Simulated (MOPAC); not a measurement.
Input for MOPAC: PM6 on H2O (SMILES O).

```
PM6 1SCF PRECISE CHARGE=0 THREADS=1
H2O

O      0.13675347 1     0.07344211 1    -0.50661807 1
H     -0.67679926 1     0.52212721 1    -0.75763626 1
H      0.11647602 1     0.04017528 1     0.45891257 1
```

It printed:

```
*******************************************************************************
 **                                                                           **
 **                              MOPAC v23.2.5                                **
 **                                                                           **
 *******************************************************************************
 ** MOPAC's Digital Object Identifier: https://doi.org/10.5281/zenodo.6511958 **
 **                                                                           **
 ** Please cite the open-source release paper for use of this MOPAC version:  **
 ** J. E. Moussa and J. J. P. Stewart (2026)                                  **
 ** MOPAC: An open-source semiempirical molecular orbital program             **
 ** J. Open Source Softw., 11(119), 8025, https://doi.org/10.21105/joss.08025 **
 *******************************************************************************

                              PM6 CALCULATION RESULTS

 *******************************************************************************
 *  PM6        - The PM6 Hamiltonian to be used
 *
 *
 *
 *                 CHARGE ON SYSTEM = 0
 *
 *
 *
 *  PRECISE    - TIGHTER CRITERIA TO BE USED
 *  1SCF       - DO 1 SCF AND THEN STOP
 *  THREADS=1  - MULTI-THREADING NOT USED
 *  T=         - A TIME OF 172800.0 SECONDS REQUESTED
 *  DUMP=N     - RESTART FILE WRITTEN EVERY 7200.0 SECONDS REQUESTED
 *******************************************************************************
PM6 1SCF PRECISE CHARGE=0 THREADS=1
 H2O

   ATOM   CHEMICAL          X               Y               Z
  NUMBER   SYMBOL      (ANGSTROMS)     (ANGSTROMS)     (ANGSTROMS)

     1       O          0.13675347  *   0.07344211  *  -0.50661807  *
     2       H         -0.67679926  *   0.52212721  *  -0.75763626  *
     3       H          0.11647602  *   0.04017528  *   0.45891257  *



          CARTESIAN COORDINATES

    NO.       ATOM           X           Y           Z

     1         O          0.1368      0.0734     -0.5066
     2         H         -0.6768      0.5221     -0.7576
     3         H          0.1165      0.0402      0.4589

 General Reference for PM6:
 "Optimization of Parameters for Semiempirical Methods V: Modification of NDDO Approximations
 and Application to 70 Elements", J. J. P. Stewart, J. Mol. Mod., 13, 1173-1213 (2007)
 URL: https://link.springer.com/article/10.1007/s00894-007-0233-4

           Empirical Formula: H2 O  =     3 atoms



      MOLECULAR POINT GROUP   :   C2v


      RHF CALCULATION, NO. OF DOUBLY OCCUPIED LEVELS = 4


 -------------------------------------------------------------------------------
 PM6 1SCF PRECISE CHARGE=0 THREADS=1
 H2O



     1SCF WAS SPECIFIED, SO BFGS WAS NOT USED
     SCF FIELD WAS ACHIEVED


                              PM6 CALCULATION
                                                       MOPAC v23.2.5 Linux




          FINAL HEAT OF FORMATION =        -54.18574 KCAL/MOL =    -226.71314 KJ/MOL


          COSMO AREA              =         42.48 SQUARE ANGSTROMS
          COSMO VOLUME            =         25.27 CUBIC ANGSTROMS

          IONIZATION POTENTIAL    =         11.800427 EV
          HOMO LUMO ENERGIES (EV) =        -11.800  3.978
          NO. OF FILLED LEVELS    =          4
          MOLECULAR WEIGHT        =         18.0152         POINT GROUP:  C2v

          MOLECULAR DIMENSIONS (Angstroms)

            Atom       Atom       Distance
            H     3    H     2     1.53021
            H     2    O     1     0.58702
            H     3    O     1     0.00000


          SCF CALCULATIONS        =          1





   ATOM   CHEMICAL          X               Y               Z
  NUMBER   SYMBOL      (ANGSTROMS)     (ANGSTROMS)     (ANGSTROMS)

     1       O          0.13675347  *   0.07344211  *  -0.50661807  *
     2       H         -0.67679926  *   0.52212721  *  -0.75763626  *
     3       H          0.11647602  *   0.04017528  *   0.45891257  *

                             CARTESIAN COORDINATES

   1    O        0.136753470     0.073442110    -0.506618070
   2    H       -0.676799260     0.522127210    -0.757636260
   3    H        0.116476020     0.040175280     0.458912570


           Empirical Formula: H2 O  =     3 atoms



      MOLECULAR POINT GROUP   :   C2v


                  EIGENVALUES
 -30.17741 -18.64401 -14.22350 -11.80043   3.97848   5.86312


              NET ATOMIC CHARGES AND DIPOLE CONTRIBUTIONS

  ATOM NO.   TYPE          CHARGE      No. of ELECS.   s-Pop       p-Pop
    1          O          -0.611880        6.6119     1.78031     4.83157
    2          H           0.305524        0.6945     0.69448
    3          H           0.306356        0.6936     0.69364
 DIPOLE           X         Y         Z       TOTAL
 POINT-CHG.    -1.224     0.609     1.052     1.725
 HYBRID        -0.283     0.141     0.240     0.397
 SUM           -1.507     0.751     1.292     2.122


          ATOMIC ORBITAL ELECTRON POPULATIONS

     Atom    s        px        py        pz
    1  O   1.78031   1.56801   1.87078   1.39278
    2  H   0.69448
    3  H   0.69364

 **********************
 *                    *
 * JOB ENDED NORMALLY *
 *                    *
 **********************




 == MOPAC DONE ==
```

The run finished.

Cost: very roughly 0.020 core-seconds.
